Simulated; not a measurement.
# Al₂H (doublet): correlated methods under varied settings at angle Al2–Al1–H3 = 69.8°

What do other methods and options give for Al₂H (doublet) at this geometry, and how long do they take?

The runs use an electronic-structure code, Gaussian basis; the settings change from run to run.

24 further runs of the same task are left out: 8 for a known fault of the program, 1 for a mislabelled method, 12 that didn't finish, 3 set aside as unsound or not needed.

### Step 1. The system

The geometry derives from a PBE0/def2-TZVP stationary point (not a proven minimum). One angle is set to the value named; bond lengths are kept.

3 atoms, charge 0, spin multiplicity 2.

Atoms are counted from 1 here; the program's logs count them from 0.

Bond lengths: Al1–Al2 2.677 Å, Al1–H3 1.619 Å. Angles: Al2–Al1–H3 69.8°.

### Step 2. MRCISD+Q(5,3)/6-31G

The input, in.yaml:

```yaml
crystal:
  periodic: [false, false, false]
  atoms:
    - {symbol: Al, position_ang: [-1.101970, 0.000000, 0.734771]}
    - {symbol: Al, position_ang: [1.093526, 0.000000, -0.796828]}
    - {symbol: H, position_ang: [0.226045, 0.000000, 1.661207]}
basis:
  gaussian: {orbitals: 6-31G}
magnetization: {spin_polarized: false, initial_magnetization: 1}
correlation: {method: fic_mrcisd_q, electrons: outside_noble_gas, active_space: {window: {electrons: 5, orbitals: 3}}}
accuracy: high
```

Launch:

```
> dft run in.yaml --threads 1 --pin off --events-out ev --progress --plain --max-ram 2502MiB
```

The program printed, cut to the lines that bear on the results:

```text
Functional definition: HF
  name "HF"
  cite "Fock, Z. Phys. 61, 126 (1930) doi:10.1007/BF01340294"
  parent pbe
[...]
585 factors; integrals over basis functions are off by at most 2.8e-9 eV
[...]
mean field -13177.99124625 eV, -484.2822459362 hartree, gradient 2.5e-8 eV, S^2 0.750000; 9 other end points of the search recorded, 0 dependent functions left out
reference -13177.99124625 eV, -484.2822459362 hartree; 14, 13 occupied and 14, 15 virtual orbitals, 585 factors
state -13177.99124625 eV, -484.2822459362 hartree
contracted CI cycle   1: correlation 0.00000000 eV, 0.0000000000 hartree, residual 7.50e0 eV
contracted CI cycle   2: correlation -2.04188870 eV, -0.0750380258 hartree, residual 1.81e0 eV
contracted CI cycle   3: correlation -2.20549270 eV, -0.0810503619 hartree, residual 6.38e-1 eV
contracted CI cycle   4: correlation -2.22432581 eV, -0.0817424656 hartree, residual 2.13e-1 eV
contracted CI cycle   5: correlation -2.22668212 eV, -0.0818290587 hartree, residual 8.65e-2 eV
contracted CI cycle   6: correlation -2.22707809 eV, -0.0818436103 hartree, residual 3.67e-2 eV
contracted CI cycle   7: correlation -2.22714685 eV, -0.0818461372 hartree, residual 1.46e-2 eV
contracted CI cycle   8: correlation -2.22715700 eV, -0.0818465102 hartree, residual 5.50e-3 eV
contracted CI cycle   9: correlation -2.22715840 eV, -0.0818465617 hartree, residual 2.30e-3 eV
contracted CI cycle  10: correlation -2.22715866 eV, -0.0818465712 hartree, residual 8.79e-4 eV
contracted CI cycle  11: correlation -2.22715870 eV, -0.0818465726 hartree, residual 3.47e-4 eV
contracted CI cycle  12: correlation -2.22715871 eV, -0.0818465728 hartree, residual 1.54e-4 eV
contracted CI cycle  13: correlation -2.22715871 eV, -0.0818465729 hartree, residual 7.27e-5 eV
contracted CI cycle  14: correlation -2.22715871 eV, -0.0818465729 hartree, residual 3.26e-5 eV
contracted CI cycle  15: correlation -2.22715871 eV, -0.0818465729 hartree, residual 1.58e-5 eV
contracted CI cycle  16: correlation -2.22715871 eV, -0.0818465729 hartree, residual 8.34e-6 eV
contracted CI cycle  17: correlation -2.22715871 eV, -0.0818465729 hartree, residual 4.30e-6 eV
contracted CI cycle  18: correlation -2.22715871 eV, -0.0818465729 hartree, residual 1.87e-6 eV
contracted CI cycle  19: correlation -2.22715871 eV, -0.0818465729 hartree, residual 7.92e-7 eV
state -13177.99124625 eV, -484.2822459362 hartree; corrected -13180.48069320 eV, -484.3737314245 hartree
WARN: 2 active orbitals are nearly empty or full. The corrections depend on them more than the energy does, and are more stable in an active space without them
Total energy: -13180.48069320 eV, -484.3737314245 hartree
```

Wall time 2.5 s (1 thread of Intel Xeon Platinum 8259CL at 2.50GHz, shared host).

From the report: 3 determinants; active occupations 2.00, 2.00, 1.00. The report marks this result as in doubt.

### Step 3. CCSD(T) on ROHF/cc-pVDZ

The input, in.yaml:

```yaml
crystal:
  periodic: [false, false, false]
  atoms:
    - {symbol: Al, position_ang: [-1.101970, 0.000000, 0.734771]}
    - {symbol: Al, position_ang: [1.093526, 0.000000, -0.796828]}
    - {symbol: H, position_ang: [0.226045, 0.000000, 1.661207]}
basis:
  gaussian: {orbitals: cc-pVDZ, fitting: {mean_field: def2-universal-jkfit}}
magnetization: {spin_polarized: false, initial_magnetization: 1}
correlation: {method: ccsd_t, electrons: outside_noble_gas}
scf: {omitted_lower_state_checks: [cluster_reference]}
output: {forces: true}
```

The command is unchanged.

The program printed, cut to the lines that bear on the results:

```text
Functional definition: HF
  name "HF"
  cite "Fock, Z. Phys. 61, 126 (1930) doi:10.1007/BF01340294"
  parent pbe
[...]
274 factors; integrals over basis functions are off by at most 4.1e-1 eV
[...]
mean field -13179.38875789 eV, -484.3336035417 hartree, gradient 1.9e-6 eV, S^2 0.750000; 9 other end points of the search recorded, 0 dependent functions left out
10 core orbitals not correlated: weight in the atoms' cores, before any rotation towards them, 1.000 or more for the frozen orbitals, at most 0.000 for the correlated occupied ones
reference -13179.38875789 eV, -484.3336035417 hartree; 4, 3 occupied and 27, 28 virtual orbitals, 274 factors
second order -2.67344368 eV of doubles, -0.09230154 eV of singles
cycle   1  -3.38338108 eV  change   -6.1e-1 eV  update   8.8e-2
[...]
cycle  20  -3.69256751 eV  change   -2.9e-8 eV  update   9.9e-8
perturbative correction -0.12540656 eV, -0.0046086062 hartree
[...]
Total energy: -13183.20673196 eV, -484.4739115009 hartree
Atom 0 at    -1.101970     0.000000     0.734771 Å, force    -1.133621     0.000000    -0.279275 eV/Å
Atom 1 at     1.093526     0.000000    -0.796828 Å, force     0.284896    -0.000000    -0.024139 eV/Å
Atom 2 at     0.226045     0.000000     1.661207 Å, force     0.848725    -0.000000     0.303414 eV/Å
Dipole moment:     0.245189    -0.000000    -0.236138 e Å
Checks for a lower state left out: cluster_reference
```

Wall time 2.5 s (1 thread of Intel Xeon Platinum 8259CL at 2.50GHz, shared host).

From the report: correlation -3.8180 eV; T1 0.033; largest double amplitude 0.07.

### Step 4. CCSDT(Q) on ROHF/def2-mTZVP

The input, in.yaml:

```yaml
crystal:
  periodic: [false, false, false]
  atoms:
    - {symbol: Al, position_ang: [-1.101970, 0.000000, 0.734771]}
    - {symbol: Al, position_ang: [1.093526, 0.000000, -0.796828]}
    - {symbol: H, position_ang: [0.226045, 0.000000, 1.661207]}
basis:
  gaussian: {orbitals: def2-mTZVP}
magnetization: {spin_polarized: false, initial_magnetization: 1}
correlation: {method: ccsdt_q, electrons: valence}
```

Launched as before.

The program printed, cut to the lines that bear on the results:

```text
Functional definition: HF
  name "HF"
  cite "Fock, Z. Phys. 61, 126 (1930) doi:10.1007/BF01340294"
  parent pbe
[...]
728 factors; integrals over basis functions are off by at most 2.4e-7 eV
[...]
mean field -13179.29530397 eV, -484.3301691738 hartree, gradient 2.4e-6 eV, S^2 0.750000; 14 other end points of the search recorded, 0 dependent functions left out
[...]
determinant -13179.29530397 eV, -484.3301691738 hartree, with singles and doubles -13182.35891203 eV, -484.4427546932 hartree
determinant -13179.10485524 eV, -484.3231703119 hartree, with singles and doubles -13182.21851235 eV, -484.4375951002 hartree
determinant -13178.09177069 eV, -484.2859401416 hartree, with singles and doubles -13181.07266177 eV, -484.3954858679 hartree
determinant -13177.03277105 eV, -484.2470226223 hartree, with singles and doubles -13180.24066824 eV, -484.3649106700 hartree
determinant -13176.84805231 eV, -484.2402343338 hartree, with singles and doubles -13180.27367767 eV, -484.3661237439 hartree
determinant -13176.67086481 eV, -484.2337228135 hartree, with singles and doubles -13180.15687970 eV, -484.3618314976 hartree
determinant -13179.29530397 eV, -484.3301691738 hartree, with singles and doubles -13182.34326643 eV, -484.4421797283 hartree
determinant -13179.10485524 eV, -484.3231703119 hartree, with singles and doubles -13182.20272311 eV, -484.4370148563 hartree
[...]
10 core orbitals not correlated: weight in the atoms' cores, before any rotation towards them, 1.000 or more for the frozen orbitals, at most 0.000 for the correlated occupied ones
reference -13179.29530397 eV, -484.3301691738 hartree; 4, 3 occupied and 33, 34 virtual orbitals, 728 factors
second order -2.15534729 eV of doubles, -0.09097976 eV of singles
cycle   1  -2.74890895 eV  change   -5.0e-1 eV  update   9.1e-2
[...]
cycle  20  -3.16969103 eV  change    5.1e-7 eV  update   5.0e-7
perturbative correction -0.00497918 eV, -0.0001829814 hartree
Total energy: -13182.46997418 eV, -484.4468361521 hartree
```

Run time: 26 s. Hardware: 1 thread of Intel Xeon Platinum 8259CL at 2.50GHz, shared host.

From the report: correlation -3.1747 eV; T1 0.036; largest double amplitude 0.09.

### Step 5. CASSCF(3,5)/6-31G*

in.yaml, as its differences from that of step 4:

```diff
@@ -7,4 +7,5 @@
 basis:
-  gaussian: {orbitals: def2-mTZVP}
+  gaussian: {orbitals: "6-31G*", point_charges: [{charge: 0.50, position_ang: [5.591, -0.476, 0.873]}]}
 magnetization: {spin_polarized: false, initial_magnetization: 1}
-correlation: {method: ccsdt_q, electrons: valence}
+correlation: {active_space: {window: {electrons: 3, orbitals: 5}}}
+output: {forces: true}
```

Same command.

The program printed, cut to the lines that bear on the results:

```text
Functional definition: HF
  name "HF"
  cite "Fock, Z. Phys. 61, 126 (1930) doi:10.1007/BF01340294"
  parent pbe
[...]
362 factors; integrals over basis functions are off by at most 5.9e-4 eV
[...]
mean field -13178.57173458 eV, -484.3035784892 hartree, gradient 2.9e-6 eV, S^2 0.750000; 8 other end points of the search recorded, 0 dependent functions left out
reference -13178.57173458 eV, -484.3035784892 hartree; 14, 13 occupied and 26, 27 virtual orbitals, 362 factors
state -13179.42906048 eV, -484.3350846348 hartree
[...]
Total energy: -13179.42906048 eV, -484.3350846348 hartree
Atom 0 at    -1.101970     0.000000     0.734771 Å, force    -0.667330     0.010052    -0.441751 eV/Å
Atom 1 at     1.093526     0.000000    -0.796828 Å, force     0.065732    -0.008449    -0.040483 eV/Å
Atom 2 at     0.226045     0.000000     1.661207 Å, force     0.631620    -0.008121     0.495506 eV/Å
Dipole moment:    -0.002761     0.017144    -0.235017 e Å
```

It took 3.1 s on 1 thread of Intel Xeon Platinum 8259CL at 2.50GHz, shared host.

From the report: 50 determinants; active occupations 1.90, 1.00, 0.05, 0.04, 0.02.

### Step 6. MRCISD+Q(relaxed)(1,3)/cc-pVDZ

The input, in.yaml:

```yaml
crystal:
  periodic: [false, false, false]
  atoms:
    - {symbol: Al, position_ang: [-1.101970, 0.000000, 0.734771]}
    - {symbol: Al, position_ang: [1.093526, 0.000000, -0.796828]}
    - {symbol: H, position_ang: [0.226045, 0.000000, 1.661207]}
basis:
  gaussian: {orbitals: cc-pVDZ}
magnetization: {spin_polarized: false, initial_magnetization: 1}
correlation: {method: fic_mrcisd_q_relaxed, electrons: outside_noble_gas, active_space: {window: {electrons: 1, orbitals: 3}}}
```

Launched as before.

The program printed, cut to the lines that bear on the results:

```text
Functional definition: HF
  name "HF"
  cite "Fock, Z. Phys. 61, 126 (1930) doi:10.1007/BF01340294"
  parent pbe
[...]
406 factors; integrals over basis functions are off by at most 1.1e-3 eV
[...]
mean field -13179.38835859 eV, -484.3335888678 hartree, gradient 3.6e-6 eV, S^2 0.750000; 9 other end points of the search recorded, 0 dependent functions left out
reference -13179.38835859 eV, -484.3335888678 hartree; 14, 13 occupied and 27, 28 virtual orbitals, 406 factors
state -13179.38835859 eV, -484.3335888678 hartree
contracted CI cycle   1: correlation 0.00000000 eV, 0.0000000000 hartree, residual 1.07e1 eV
contracted CI cycle   2: correlation -3.25646148 eV, -0.1196727522 hartree, residual 1.86e0 eV
contracted CI cycle   3: correlation -3.39021209 eV, -0.1245879962 hartree, residual 6.40e-1 eV
contracted CI cycle   4: correlation -3.40620594 eV, -0.1251757596 hartree, residual 2.22e-1 eV
contracted CI cycle   5: correlation -3.40819760 eV, -0.1252489515 hartree, residual 8.28e-2 eV
contracted CI cycle   6: correlation -3.40849491 eV, -0.1252598776 hartree, residual 3.42e-2 eV
contracted CI cycle   7: correlation -3.40855281 eV, -0.1252620055 hartree, residual 1.62e-2 eV
contracted CI cycle   8: correlation -3.40856393 eV, -0.1252624140 hartree, residual 6.31e-3 eV
contracted CI cycle   9: correlation -3.40856540 eV, -0.1252624679 hartree, residual 2.26e-3 eV
contracted CI cycle  10: correlation -3.40856558 eV, -0.1252624748 hartree, residual 8.39e-4 eV
contracted CI cycle  11: correlation -3.40856561 eV, -0.1252624758 hartree, residual 2.93e-4 eV
state -13179.38835859 eV, -484.3335888678 hartree; corrected -13183.26854874 eV, -484.4761832259 hartree
WARN: 2 active orbitals are nearly empty or full. The corrections depend on them more than the energy does, and are more stable in an active space without them
Total energy: -13183.26854874 eV, -484.4761832259 hartree
```

It took 3.6 s on 1 thread of Intel Xeon Platinum 8259CL at 2.50GHz, shared host.

From the report: 2 determinants; active occupations 1.00, 0.00, 0.00. The report marks this result as in doubt.

### Step 7. CASCI(1,2)/6-31G*

The input, in.yaml:

```yaml
crystal:
  periodic: [false, false, false]
  atoms:
    - {symbol: Al, position_ang: [-1.101970, 0.000000, 0.734771]}
    - {symbol: Al, position_ang: [1.093526, 0.000000, -0.796828]}
    - {symbol: H, position_ang: [0.226045, 0.000000, 1.661207]}
basis:
  gaussian: {orbitals: "6-31G*"}
magnetization: {spin_polarized: false, initial_magnetization: 1}
correlation: {active_space: {window: {electrons: 1, orbitals: 2}, fixed_orbitals: true}}
accuracy: high
output: {forces: true}
```

The command is unchanged.

The program printed, cut to the lines that bear on the results:

```text
Functional definition: HF
  name "HF"
  cite "Fock, Z. Phys. 61, 126 (1930) doi:10.1007/BF01340294"
  parent pbe
[...]
717 factors; integrals over basis functions are off by at most 3.1e-9 eV
[...]
mean field -13178.52546336 eV, -484.3018780531 hartree, gradient 4.5e-8 eV, S^2 0.750000; 9 other end points of the search recorded, 0 dependent functions left out
reference -13178.52546336 eV, -484.3018780531 hartree; 14, 13 occupied and 26, 27 virtual orbitals, 717 factors
state -13178.52546336 eV, -484.3018780531 hartree
[...]
Total energy: -13178.52546336 eV, -484.3018780531 hartree
Atom 0 at    -1.101970     0.000000     0.734771 Å, force    -1.028817     0.000000    -0.230546 eV/Å
Atom 1 at     1.093526     0.000000    -0.796828 Å, force     0.308427     0.000000    -0.128141 eV/Å
Atom 2 at     0.226045     0.000000     1.661207 Å, force     0.720390    -0.000000     0.358688 eV/Å
Dipole moment:     0.300213    -0.000000    -0.245937 e Å
```

It took 2.7 s on 1 thread of Intel Xeon Platinum 8259CL at 2.50GHz, shared host.

From the report: 1 determinant; active occupations 1.00, 0.00. With so small a space the active step adds no correlation: the energy is the mean field's.

### Step 8. NEVPT4(SD)(1,3)/6-31G*

in.yaml, as its differences from that of step 7:

```diff
@@ -9,4 +9,2 @@
 magnetization: {spin_polarized: false, initial_magnetization: 1}
-correlation: {active_space: {window: {electrons: 1, orbitals: 2}, fixed_orbitals: true}}
-accuracy: high
-output: {forces: true}
+correlation: {method: fic_nevpt4_sd, electrons: outside_noble_gas, active_space: {window: {electrons: 1, orbitals: 3}}}
```

Launched as before.

The program printed, cut to the lines that bear on the results:

```text
Functional definition: HF
  name "HF"
  cite "Fock, Z. Phys. 61, 126 (1930) doi:10.1007/BF01340294"
  parent pbe
[...]
362 factors; integrals over basis functions are off by at most 5.9e-4 eV
[...]
mean field -13178.52545418 eV, -484.3018777156 hartree, gradient 2.4e-6 eV, S^2 0.750000; 9 other end points of the search recorded, 0 dependent functions left out
reference -13178.52545418 eV, -484.3018777156 hartree; 14, 13 occupied and 26, 27 virtual orbitals, 362 factors
state -13178.52545418 eV, -484.3018777156 hartree
state -13178.52545418 eV, -484.3018777156 hartree; corrected -13181.83462981 eV, -484.4234876770 hartree
WARN: 2 active orbitals are nearly empty or full. The corrections depend on them more than the energy does, and are more stable in an active space without them
Total energy: -13181.83462981 eV, -484.4234876770 hartree
```

It took 3.8 s on 1 thread of Intel Xeon Platinum 8259CL at 2.50GHz, shared host.

From the report: 2 determinants; active occupations 1.00, 0.00, 0.00. The report marks this result as in doubt.

### Step 9. HF/6-31G

The input, in.yaml:

```yaml
crystal:
  periodic: [false, false, false]
  atoms:
    - {symbol: Al, position_ang: [-1.101970, 0.000000, 0.734771]}
    - {symbol: Al, position_ang: [1.093526, 0.000000, -0.796828]}
    - {symbol: H, position_ang: [0.226045, 0.000000, 1.661207]}
basis:
  gaussian: {orbitals: 6-31G}
magnetization: {spin_polarized: true, initial_magnetization: 1}
hamiltonian: {xc: hf}
output: {orbitals: {seedname: orbitals}}
```

Launched as before.

The program printed, cut to the lines that bear on the results:

```text
Functional definition: HF
  name "HF"
  cite "Fock, Z. Phys. 61, 126 (1930) doi:10.1007/BF01340294"
  parent pbe
[...]
308 factors; integrals over basis functions are off by at most 1.5e-4 eV
[...]
mean field -13178.17017112 eV, -484.2888213040 hartree, gradient 1.9e-6 eV, S^2 0.808610; 9 other end points of the search recorded, 0 dependent functions left out
reference -13178.17017112 eV, -484.2888213040 hartree; 14, 13 occupied and 14, 15 virtual orbitals, 308 factors
Total energy: -13178.17017112 eV, -484.2888213040 hartree
```

It took 1.8 s on 1 thread of Intel Xeon Platinum 8259CL at 2.50GHz, shared host.

From the report: ⟨S²⟩ of the determinant 0.809 (pure doublet: 0.75).

### Step 10. CCSDT(Q)/B on UHF/def2-mTZVP

in.yaml, as its differences from that of step 9:

```diff
@@ -7,5 +7,5 @@
 basis:
-  gaussian: {orbitals: 6-31G}
+  gaussian: {orbitals: def2-mTZVP}
 magnetization: {spin_polarized: true, initial_magnetization: 1}
-hamiltonian: {xc: hf}
-output: {orbitals: {seedname: orbitals}}
+correlation: {method: ccsdt_q_b, electrons: outside_noble_gas}
+accuracy: high
```

Same command.

The program printed, cut to the lines that bear on the results:

```text
Functional definition: HF
  name "HF"
  cite "Fock, Z. Phys. 61, 126 (1930) doi:10.1007/BF01340294"
  parent pbe
[...]
816 factors; integrals over basis functions are off by at most 3.5e-9 eV
[...]
mean field -13179.51036551 eV, -484.3380725396 hartree, gradient 2.6e-8 eV, S^2 0.820693; 23 other end points of the search recorded, 0 dependent functions left out
determinant -13179.51036551 eV, -484.3380725396 hartree, with singles and doubles -13182.35084756 eV, -484.4424583294 hartree
determinant -13179.27701399 eV, -484.3294970294 hartree, with singles and doubles -13182.15874070 eV, -484.4353985326 hartree
determinant -13179.16652385 eV, -484.3254365916 hartree, with singles and doubles -13182.15448158 eV, -484.4352420128 hartree
determinant -13179.14056901 eV, -484.3244827689 hartree, with singles and doubles -13182.20169858 eV, -484.4369772057 hartree
[...]
determinant -13179.27701399 eV, -484.3294970294 hartree, with singles and doubles -13182.17881233 eV, -484.4361361516 hartree
determinant -13179.16652385 eV, -484.3254365916 hartree, with singles and doubles -13182.17981225 eV, -484.4361728978 hartree
determinant -13179.14056901 eV, -484.3244827689 hartree, with singles and doubles -13182.20240965 eV, -484.4370033369 hartree
10 core orbitals not correlated: weight in the atoms' cores, before any rotation towards them, 1.000 or more for the frozen orbitals, at most 0.000 for the correlated occupied ones
reference -13179.51036551 eV, -484.3380725396 hartree; 4, 3 occupied and 33, 34 virtual orbitals, 816 factors
second order -2.00015948 eV of doubles, -0.00000000 eV of singles
cycle   1  -2.49451534 eV  change   -4.9e-1 eV  update   9.1e-2
[...]
cycle  35  -2.95569103 eV  change  -3.2e-11 eV  update  6.1e-10
perturbative correction -0.00463703 eV, -0.0001704077 hartree
Total energy: -13182.47069358 eV, -484.4468625894 hartree
```

It took 48 s on 1 thread of Intel Xeon Platinum 8259CL at 2.50GHz, shared host.

From the report: ⟨S²⟩ of the determinant 0.821 (pure doublet: 0.75); correlation -2.9603 eV; T1 0.035; largest double amplitude 0.09.

### Step 11. All runs side by side

 † marks a result that the program doubts.

| level | correlated | functions | energy (eV) | time |
| --- | --- | --- | --- | --- |
| MRCISD+Q(5,3)/6-31G † | outside noble gas | 28 | -13180.4807 | 2.5 s |
| CCSD(T) on ROHF/cc-pVDZ | outside noble gas | 41 | -13183.2067 | 2.5 s |
| CCSDT(Q) on ROHF/def2-mTZVP | valence | 47 | -13182.4700 | 26 s |
| CASSCF(3,5)/6-31G* (beside a point charge) |  | 40 | -13179.4291 | 3.1 s |
| MRCISD+Q(relaxed)(1,3)/cc-pVDZ † | outside noble gas | 41 | -13183.2685 | 3.6 s |
| CASCI(1,2)/6-31G* |  | 40 | -13178.5255 | 2.7 s |
| NEVPT4(SD)(1,3)/6-31G* † | outside noble gas | 40 | -13181.8346 | 3.8 s |
| HF/6-31G |  | 28 | -13178.1702 | 1.8 s |
| CCSDT(Q)/B on UHF/def2-mTZVP | outside noble gas | 47 | -13182.4707 | 48 s |

### Step 12. Results

| quantity | value |
| --- | --- |
| runs | 9 |
| quickest | HF/6-31G, 1.8 s |
| slowest | CCSDT(Q)/B on UHF/def2-mTZVP, 48 s |

In words: Total energies in different bases, with other cores or another treatment of relativity can't be set against each other. CCSDT(Q)/B on UHF/def2-mTZVP took 26 times as long as HF/6-31G; the jobs differ in more than the method.
